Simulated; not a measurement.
# CH3Al (singlet): trial inputs and their diagnosis

2 inputs are run for CH3Al (singlet) as typed; the log has to tell whether the result can be used and what must change.

Program: an electronic-structure code, Gaussian basis. Level of theory: the settings change from run to run. These are calculated values, not measurements.

## 1. What is computed

The geometry is a PBE0/def2-TZVP stationary point (not a proven minimum).

5 atoms, charge 0, spin multiplicity 1.

Atoms are counted from 1 here; the program's logs count them from 0.

Bond lengths: Al1–C2 1.782 Å, Al1–H3 1.573 Å, C2–H4 1.086 Å, C2–H5 1.086 Å. Angles: C2–Al1–H3 171.1°, Al1–C2–H4 122.2°, Al1–C2–H5 122.2°, H4–C2–H5 114.3°.

## 2. Try 1

Contents of in.yaml:

```yaml
crystal:
  periodic: [false, false, false]
  atoms:
    - {symbol: Al, position_ang: [-0.022898, 0.000000, 0.584948]}
    - {symbol: C, position_ang: [0.045057, -0.000001, -1.195748]}
    - {symbol: H, position_ang: [0.160619, 0.000001, 2.146962]}
    - {symbol: H, position_ang: [-0.042277, 0.912507, -1.778398]}
    - {symbol: H, position_ang: [-0.042277, -0.912509, -1.778397]}
basis:
  gaussian: {orbitals: cc-pVDZ}
correlation: {active_space: {ras: {orbitals: [11, 0, 36], electrons: 42, max_holes: 2, max_particles: 2}, fixed_orbitals: true}}
```

Command:

```
$ dft run in.yaml --threads 1 --pin off --events-out ev --progress --plain --max-ram 2393MiB
```

The log of the run:

```text
Functional definition: HF
  name "HF"
  cite "Fock, Z. Phys. 61, 126 (1930) doi:10.1007/BF01340294"
  parent pbe
  exchange = exact_x
  correlation = 0
443 factors; integrals over basis functions are off by at most 1.1e-3 eV
mean field evaluation 1: about -7654.2040 eV, gradient 3.4e1 eV
mean field evaluation 2: about -7654.2051 eV, gradient 3.4e1 eV
mean field evaluation 4: about -7657.9164 eV, gradient 2.6e0 eV
mean field evaluation 8: about -7657.9884 eV, gradient 8.4e-2 eV
mean field -7657.98847772 eV, -281.4258857853 hartree, gradient 1.2e-6 eV, S^2 0.000000; 0 other end points of the search recorded, 0 dependent functions left out
reference -7657.98847772 eV, -281.4258857853 hartree; 11, 11 occupied and 36, 36 virtual orbitals, 443 factors
Error: 42 electrons in 47 orbitals form no window around the highest filled level of the reference
```

Wall time 0.24 s (1 thread of Arm Neoverse V1, shared host).

What is wrong: The run stopped with an error. The electron count of the restricted space is wrong. To mend it, count the correlated electrons again.

## 3. Try 2

Contents of in.yaml:

```yaml
crystal:
  periodic: [false, false, false]
  atoms:
    - {symbol: Al, position_ang: [-0.022898, 0.000000, 0.584948]}
    - {symbol: C, position_ang: [0.045057, -0.000001, -1.195748]}
    - {symbol: H, position_ang: [0.160619, 0.000001, 2.146962]}
    - {symbol: H, position_ang: [-0.042277, 0.912507, -1.778398]}
    - {symbol: H, position_ang: [-0.042277, -0.912509, -1.778397]}
basis:
  gaussian: {orbitals: def2-SVP}
magnetization: {spin_polarized: false, initial_magnetization: 1}
hamiltonian: {xc: {name: PBE}}
correlation: {method: ccsdt_q_b, electrons: outside_noble_gas}
scf: {lower_state_search: light}
```

Same command.

The log of the run:

```text
Error: a molecule whose nuclei and cores have a total charge of 22 cannot have a net charge of 0 together with 1 unpaired electrons
```

Run time: 0.03 s. Hardware: 1 thread of Arm Neoverse V1, shared host.

Diagnosis: The run was refused. The number of unpaired electrons doesn't fit the electron count. To mend it, make charge and initial_magnetization agree.

## 4. Summary

| try | level | ended | cause | time |
| --- | --- | --- | --- | --- |
| 1 | CISD/cc-pVDZ | stopped by an error | the electron count of the restricted space is wrong | 0.24 s |
| 2 | CCSDT(Q)/B/def2-SVP | refused | the number of unpaired electrons doesn't fit the electron count | 0.03 s |

1 stopped by an error, 1 refused.
